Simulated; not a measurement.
# AlH3+ (doublet): PBE, BLYP, r2SCAN, B97M-V, PBE0, B3LYP, wB97M-V, B2PLYP over vertical spin and charge gaps, def2-QZVPP, part 2 of 3

Gaussian basis; def2-QZVPP, all electrons in the functionals, frozen cores in the correlation of double hybrids and RPA.

### 14 B97M-V, charge 1, doublet

in.yaml

```yaml
crystal:
  periodic: [false, false, false]
  atoms:
    - {symbol: Al, position_ang: [0.000000, 0.057143, 0.000000]}
    - {symbol: H, position_ang: [0.000000, 0.226182, -1.551199]}
    - {symbol: H, position_ang: [0.000000, 0.226189, 1.551197]}
    - {symbol: H, position_ang: [0.000000, -1.982029, 0.000004]}
basis:
  gaussian: {orbitals: "def2-QZVPP.json"}
total_charge: 1
magnetization: {spin_polarized: true, initial_magnetization: 1}
hamiltonian: {xc: {name: B97M-V}}
```

Run with:

```bash
> dft run in.yaml --threads 1 --pin off --events-out ev --progress --plain --max-ram 2393MiB
```

Log (excerpt; [...] marks lines left out):

```text
Functional definition: B97M-V
  name "B97M-V"
  cite "Mardirossian & Head-Gordon, J. Chem. Phys. 142, 074111 (2015) doi:10.1063/1.4907719"
  cite "Becke, J. Chem. Phys. 107, 8554 (1997) doi:10.1063/1.475007"
  cite "Vydrov & Van Voorhis, J. Chem. Phys. 133, 244103 (2010) doi:10.1063/1.3521275"
  # Of w^i u^j: cxij and so on, Table III.
[...]
  gx(w, u) = cx00 + cx01*u + cx02*u^2 + (cx10 + cx11*u)*w
[...]
  gos(w, u) = cos00 + cos01*u + cos03*u^3 + cos10*w + cos32*w^3*u^2
[...]
      + integral(e_c_pw_mod_opposite_spin*gos(b97_w_opposite, b97_u_opposite)) + vv10(b, c)
544 factors; their error is unknown
[...]
mean field -6633.18853847 eV, -243.7651826521 hartree, gradient 4.4e-5 eV, S^2 0.751751; 0 other end points of the search recorded, 0 dependent functions left out
reference -6633.18859559 eV, -243.7651847512 hartree; 8, 7 occupied and 152, 153 virtual orbitals, 544 factors
Total energy: -6633.18859559 eV, -243.7651847512 hartree
```

Wall time 16 s (1 thread of Arm Neoverse V1, shared host); peak memory 0.29 GiB.

From the report: ⟨S²⟩ of the determinant 0.752 (pure doublet: 0.75).

### 15 B97M-V, charge 0, singlet

in.yaml, as its differences from that of step 14:

```diff
@@ -9,4 +9,2 @@
   gaussian: {orbitals: "def2-QZVPP.json"}
-total_charge: 1
-magnetization: {spin_polarized: true, initial_magnetization: 1}
 hamiltonian: {xc: {name: B97M-V}}
```

The command is unchanged.

Log (excerpt; [...] marks lines left out):

```text
Functional definition: B97M-V
  name "B97M-V"
  cite "Mardirossian & Head-Gordon, J. Chem. Phys. 142, 074111 (2015) doi:10.1063/1.4907719"
  cite "Becke, J. Chem. Phys. 107, 8554 (1997) doi:10.1063/1.475007"
  cite "Vydrov & Van Voorhis, J. Chem. Phys. 133, 244103 (2010) doi:10.1063/1.3521275"
  # Of w^i u^j: cxij and so on, Table III.
[...]
  gx(w, u) = cx00 + cx01*u + cx02*u^2 + (cx10 + cx11*u)*w
[...]
  gos(w, u) = cos00 + cos01*u + cos03*u^3 + cos10*w + cos32*w^3*u^2
[...]
      + integral(e_c_pw_mod_opposite_spin*gos(b97_w_opposite, b97_u_opposite)) + vv10(b, c)
544 factors; their error is unknown
[...]
mean field -6642.50786135 eV, -244.1076614512 hartree, gradient 6.7e-5 eV, S^2 0.000000; 0 other end points of the search recorded, 0 dependent functions left out
reference -6642.50793428 eV, -244.1076641311 hartree; 8, 8 occupied and 152, 152 virtual orbitals, 544 factors
Total energy: -6642.50793428 eV, -244.1076641311 hartree
```

It took 5.5 s on 1 thread of Arm Neoverse V1, shared host.

From charge 1, doublet: -899.2 kJ/mol.

### 16 B97M-V, charge 0, triplet

in.yaml, as its differences from that of step 15:

```diff
@@ -9,2 +9,3 @@
   gaussian: {orbitals: "def2-QZVPP.json"}
+magnetization: {spin_polarized: true, initial_magnetization: 2}
 hamiltonian: {xc: {name: B97M-V}}
```

Launched as before.

Log (excerpt; [...] marks lines left out):

```text
Functional definition: B97M-V
  name "B97M-V"
  cite "Mardirossian & Head-Gordon, J. Chem. Phys. 142, 074111 (2015) doi:10.1063/1.4907719"
  cite "Becke, J. Chem. Phys. 107, 8554 (1997) doi:10.1063/1.475007"
  cite "Vydrov & Van Voorhis, J. Chem. Phys. 133, 244103 (2010) doi:10.1063/1.3521275"
  # Of w^i u^j: cxij and so on, Table III.
[...]
  gx(w, u) = cx00 + cx01*u + cx02*u^2 + (cx10 + cx11*u)*w
[...]
  gos(w, u) = cos00 + cos01*u + cos03*u^3 + cos10*w + cos32*w^3*u^2
[...]
      + integral(e_c_pw_mod_opposite_spin*gos(b97_w_opposite, b97_u_opposite)) + vv10(b, c)
544 factors; their error is unknown
[...]
mean field -6639.34836558 eV, -243.9915521230 hartree, gradient 2.4e-5 eV, S^2 2.005181; 3 other end points of the search recorded, 0 dependent functions left out
reference -6639.34844642 eV, -243.9915550939 hartree; 9, 7 occupied and 151, 153 virtual orbitals, 544 factors
Total energy: -6639.34844642 eV, -243.9915550939 hartree
```

Wall time 31 s (1 thread of Arm Neoverse V1, shared host); peak memory 0.32 GiB.

From the report: ⟨S²⟩ of the determinant 2.005 (pure triplet: 2.00).

From charge 1, doublet: -594.3 kJ/mol.

### 17 B97M-V, charge 1, quartet

in.yaml, as its differences from that of step 16:

```diff
@@ -9,3 +9,4 @@
   gaussian: {orbitals: "def2-QZVPP.json"}
-magnetization: {spin_polarized: true, initial_magnetization: 2}
+total_charge: 1
+magnetization: {spin_polarized: true, initial_magnetization: 3}
 hamiltonian: {xc: {name: B97M-V}}
```

The command is unchanged.

Log (excerpt; [...] marks lines left out):

```text
Functional definition: B97M-V
  name "B97M-V"
  cite "Mardirossian & Head-Gordon, J. Chem. Phys. 142, 074111 (2015) doi:10.1063/1.4907719"
  cite "Becke, J. Chem. Phys. 107, 8554 (1997) doi:10.1063/1.475007"
  cite "Vydrov & Van Voorhis, J. Chem. Phys. 133, 244103 (2010) doi:10.1063/1.3521275"
  # Of w^i u^j: cxij and so on, Table III.
[...]
  gx(w, u) = cx00 + cx01*u + cx02*u^2 + (cx10 + cx11*u)*w
[...]
  gos(w, u) = cos00 + cos01*u + cos03*u^3 + cos10*w + cos32*w^3*u^2
[...]
      + integral(e_c_pw_mod_opposite_spin*gos(b97_w_opposite, b97_u_opposite)) + vv10(b, c)
544 factors; their error is unknown
[...]
mean field -6627.49244411 eV, -243.5558550454 hartree, gradient 3.6e-5 eV, S^2 3.754135; 3 other end points of the search recorded, 0 dependent functions left out
reference -6627.49252962 eV, -243.5558581879 hartree; 9, 6 occupied and 151, 154 virtual orbitals, 544 factors
Total energy: -6627.49252962 eV, -243.5558581879 hartree
```

Run time: 36 s. Hardware: 1 thread of Arm Neoverse V1, shared host; peak memory 0.32 GiB.

From the report: ⟨S²⟩ of the determinant 3.754 (pure quartet: 3.75).

From charge 1, doublet: +549.6 kJ/mol.

### 18 PBE0, charge 1, doublet

in.yaml, as its differences from that of step 17:

```diff
@@ -10,3 +10,4 @@
 total_charge: 1
-magnetization: {spin_polarized: true, initial_magnetization: 3}
-hamiltonian: {xc: {name: B97M-V}}
+magnetization: {spin_polarized: true, initial_magnetization: 1}
+hamiltonian: {xc: {name: PBE0}}
+output: {orbitals: {seedname: orbitals}}
```

Same command.

Log (excerpt; [...] marks lines left out):

```text
Functional definition: PBE0
  name "PBE0"
  cite "Adamo & Barone, J. Chem. Phys. 110, 6158 (1999) doi:10.1063/1.478522"
  cite "Perdew, Burke & Ernzerhof, Phys. Rev. Lett. 77, 3865 (1996) doi:10.1103/PhysRevLett.77.3865"
  parent pbe
[...]
599 factors; their error is unknown
[...]
mean field -6631.51549642 eV, -243.7036994906 hartree, gradient 5.7e-5 eV, S^2 0.753031; 0 other end points of the search recorded, 0 dependent functions left out
reference -6631.51552701 eV, -243.7037006149 hartree; 8, 7 occupied and 152, 153 virtual orbitals, 599 factors
Total energy: -6631.51552701 eV, -243.7037006149 hartree
```

Run time: 3.4 s. Hardware: 1 thread of Arm Neoverse V1, shared host.

From the report: ⟨S²⟩ of the determinant 0.753 (pure doublet: 0.75).

### 19 PBE0, charge 0, singlet

in.yaml, as its differences from that of step 18:

```diff
@@ -9,4 +9,2 @@
   gaussian: {orbitals: "def2-QZVPP.json"}
-total_charge: 1
-magnetization: {spin_polarized: true, initial_magnetization: 1}
 hamiltonian: {xc: {name: PBE0}}
```

Launched as before.

Log (excerpt; [...] marks lines left out):

```text
Functional definition: PBE0
  name "PBE0"
  cite "Adamo & Barone, J. Chem. Phys. 110, 6158 (1999) doi:10.1063/1.478522"
  cite "Perdew, Burke & Ernzerhof, Phys. Rev. Lett. 77, 3865 (1996) doi:10.1103/PhysRevLett.77.3865"
  parent pbe
[...]
599 factors; their error is unknown
[...]
mean field -6640.47827362 eV, -244.0330754776 hartree, gradient 3.4e-5 eV, S^2 0.000000; 0 other end points of the search recorded, 0 dependent functions left out
reference -6640.47831139 eV, -244.0330768658 hartree; 8, 8 occupied and 152, 152 virtual orbitals, 599 factors
Total energy: -6640.47831139 eV, -244.0330768658 hartree
```

It took 1.9 s on 1 thread of Arm Neoverse V1, shared host.

From charge 1, doublet: -864.8 kJ/mol.

### 20 PBE0, charge 0, triplet

in.yaml, as its differences from that of step 19:

```diff
@@ -9,2 +9,3 @@
   gaussian: {orbitals: "def2-QZVPP.json"}
+magnetization: {spin_polarized: true, initial_magnetization: 2}
 hamiltonian: {xc: {name: PBE0}}
```

Same command.

Log (excerpt; [...] marks lines left out):

```text
Functional definition: PBE0
  name "PBE0"
  cite "Adamo & Barone, J. Chem. Phys. 110, 6158 (1999) doi:10.1063/1.478522"
  cite "Perdew, Burke & Ernzerhof, Phys. Rev. Lett. 77, 3865 (1996) doi:10.1103/PhysRevLett.77.3865"
  parent pbe
[...]
599 factors; their error is unknown
[...]
mean field -6637.68124603 eV, -243.9302866097 hartree, gradient 2.8e-5 eV, S^2 2.005747; 0 other end points of the search recorded, 0 dependent functions left out
reference -6637.68128999 eV, -243.9302882250 hartree; 9, 7 occupied and 151, 153 virtual orbitals, 599 factors
Total energy: -6637.68128999 eV, -243.9302882250 hartree
```

Run time: 3.3 s. Hardware: 1 thread of Arm Neoverse V1, shared host.

From the report: ⟨S²⟩ of the determinant 2.006 (pure triplet: 2.00).

From charge 1, doublet: -594.9 kJ/mol.

### 21 PBE0, charge 1, quartet

in.yaml, as its differences from that of step 20:

```diff
@@ -9,3 +9,4 @@
   gaussian: {orbitals: "def2-QZVPP.json"}
-magnetization: {spin_polarized: true, initial_magnetization: 2}
+total_charge: 1
+magnetization: {spin_polarized: true, initial_magnetization: 3}
 hamiltonian: {xc: {name: PBE0}}
```

Launched as before.

Log (excerpt; [...] marks lines left out):

```text
Functional definition: PBE0
  name "PBE0"
  cite "Adamo & Barone, J. Chem. Phys. 110, 6158 (1999) doi:10.1063/1.478522"
  cite "Perdew, Burke & Ernzerhof, Phys. Rev. Lett. 77, 3865 (1996) doi:10.1103/PhysRevLett.77.3865"
  parent pbe
[...]
599 factors; their error is unknown
[...]
mean field -6626.10141367 eV, -243.5047356195 hartree, gradient 1.2e-5 eV, S^2 3.763860; 1 other end points of the search recorded, 0 dependent functions left out
reference -6626.10145641 eV, -243.5047371902 hartree; 9, 6 occupied and 151, 154 virtual orbitals, 599 factors
Total energy: -6626.10145641 eV, -243.5047371902 hartree
```

It took 4.4 s on 1 thread of Arm Neoverse V1, shared host.

From the report: ⟨S²⟩ of the determinant 3.764 (pure quartet: 3.75).

From charge 1, doublet: +522.4 kJ/mol.

### 22 B3LYP, charge 1, doublet

in.yaml, as its differences from that of step 21:

```diff
@@ -10,4 +10,3 @@
 total_charge: 1
-magnetization: {spin_polarized: true, initial_magnetization: 3}
-hamiltonian: {xc: {name: PBE0}}
-output: {orbitals: {seedname: orbitals}}
+magnetization: {spin_polarized: true, initial_magnetization: 1}
+hamiltonian: {xc: {name: B3LYP}}
```

The command is unchanged.

Log (excerpt; [...] marks lines left out):

```text
Functional definition: B3LYP
  name "B3LYP"
  cite "Stephens, Devlin, Chabalowski & Frisch, J. Phys. Chem. 98, 11623 (1994) doi:10.1021/j100096a001"
  cite "Becke, Phys. Rev. A 38, 3098 (1988) doi:10.1103/PhysRevA.38.3098"
  cite "Lee, Yang & Parr, Phys. Rev. B 37, 785 (1988) doi:10.1103/PhysRevB.37.785"
  cite "Vosko, Wilk & Nusair, Can. J. Phys. 58, 1200 (1980) doi:10.1139/p80-159"
[...]
580 factors; their error is unknown
[...]
mean field -6635.54063222 eV, -243.8516205032 hartree, gradient 5.2e-5 eV, S^2 0.753016; 0 other end points of the search recorded, 0 dependent functions left out
reference -6635.54085081 eV, -243.8516285362 hartree; 8, 7 occupied and 152, 153 virtual orbitals, 580 factors
Total energy: -6635.54085081 eV, -243.8516285362 hartree
```

Wall time 3.6 s (1 thread of Arm Neoverse V1, shared host).

From the report: ⟨S²⟩ of the determinant 0.753 (pure doublet: 0.75).

### 23 B3LYP, charge 0, singlet

in.yaml, as its differences from that of step 22:

```diff
@@ -9,4 +9,2 @@
   gaussian: {orbitals: "def2-QZVPP.json"}
-total_charge: 1
-magnetization: {spin_polarized: true, initial_magnetization: 1}
 hamiltonian: {xc: {name: B3LYP}}
```

Launched as before.

Log (excerpt; [...] marks lines left out):

```text
Functional definition: B3LYP
  name "B3LYP"
  cite "Stephens, Devlin, Chabalowski & Frisch, J. Phys. Chem. 98, 11623 (1994) doi:10.1021/j100096a001"
  cite "Becke, Phys. Rev. A 38, 3098 (1988) doi:10.1103/PhysRevA.38.3098"
  cite "Lee, Yang & Parr, Phys. Rev. B 37, 785 (1988) doi:10.1103/PhysRevB.37.785"
  cite "Vosko, Wilk & Nusair, Can. J. Phys. 58, 1200 (1980) doi:10.1139/p80-159"
[...]
580 factors; their error is unknown
[...]
mean field -6644.64812484 eV, -244.1863146837 hartree, gradient 5.2e-5 eV, S^2 0.000000; 0 other end points of the search recorded, 0 dependent functions left out
reference -6644.64837207 eV, -244.1863237693 hartree; 8, 8 occupied and 152, 152 virtual orbitals, 580 factors
Total energy: -6644.64837207 eV, -244.1863237693 hartree
```

Wall time 2 s (1 thread of Arm Neoverse V1, shared host).

From charge 1, doublet: -878.7 kJ/mol.

### 24 B3LYP, charge 0, triplet

in.yaml, as its differences from that of step 23:

```diff
@@ -9,2 +9,3 @@
   gaussian: {orbitals: "def2-QZVPP.json"}
+magnetization: {spin_polarized: true, initial_magnetization: 2}
 hamiltonian: {xc: {name: B3LYP}}
```

Same command.

Log (excerpt; [...] marks lines left out):

```text
Functional definition: B3LYP
  name "B3LYP"
  cite "Stephens, Devlin, Chabalowski & Frisch, J. Phys. Chem. 98, 11623 (1994) doi:10.1021/j100096a001"
  cite "Becke, Phys. Rev. A 38, 3098 (1988) doi:10.1103/PhysRevA.38.3098"
  cite "Lee, Yang & Parr, Phys. Rev. B 37, 785 (1988) doi:10.1103/PhysRevB.37.785"
  cite "Vosko, Wilk & Nusair, Can. J. Phys. 58, 1200 (1980) doi:10.1139/p80-159"
[...]
580 factors; their error is unknown
[...]
mean field -6641.63499923 eV, -244.0755843599 hartree, gradient 9.9e-6 eV, S^2 2.003884; 1 other end points of the search recorded, 0 dependent functions left out
reference -6641.63524315 eV, -244.0755933237 hartree; 9, 7 occupied and 151, 153 virtual orbitals, 580 factors
Total energy: -6641.63524315 eV, -244.0755933237 hartree
```

Run time: 3.8 s. Hardware: 1 thread of Arm Neoverse V1, shared host.

From the report: ⟨S²⟩ of the determinant 2.004 (pure triplet: 2.00).

From charge 1, doublet: -588.0 kJ/mol.

### 25 B3LYP, charge 1, quartet

in.yaml, as its differences from that of step 24:

```diff
@@ -9,3 +9,4 @@
   gaussian: {orbitals: "def2-QZVPP.json"}
-magnetization: {spin_polarized: true, initial_magnetization: 2}
+total_charge: 1
+magnetization: {spin_polarized: true, initial_magnetization: 3}
 hamiltonian: {xc: {name: B3LYP}}
```

The command is unchanged.

Log (excerpt; [...] marks lines left out):

```text
Functional definition: B3LYP
  name "B3LYP"
  cite "Stephens, Devlin, Chabalowski & Frisch, J. Phys. Chem. 98, 11623 (1994) doi:10.1021/j100096a001"
  cite "Becke, Phys. Rev. A 38, 3098 (1988) doi:10.1103/PhysRevA.38.3098"
  cite "Lee, Yang & Parr, Phys. Rev. B 37, 785 (1988) doi:10.1103/PhysRevB.37.785"
  cite "Vosko, Wilk & Nusair, Can. J. Phys. 58, 1200 (1980) doi:10.1139/p80-159"
[...]
580 factors; their error is unknown
[...]
mean field -6629.98422037 eV, -243.6474261338 hartree, gradient 6.2e-6 eV, S^2 3.763265; 3 other end points of the search recorded, 0 dependent functions left out
reference -6629.98445741 eV, -243.6474348449 hartree; 9, 6 occupied and 151, 154 virtual orbitals, 580 factors
Total energy: -6629.98445741 eV, -243.6474348449 hartree
```

It took 13 s on 1 thread of Arm Neoverse V1, shared host; peak memory 0.27 GiB.

From the report: ⟨S²⟩ of the determinant 3.763 (pure quartet: 3.75).

From charge 1, doublet: +536.1 kJ/mol.

(Part 2 of 3 ends here.)
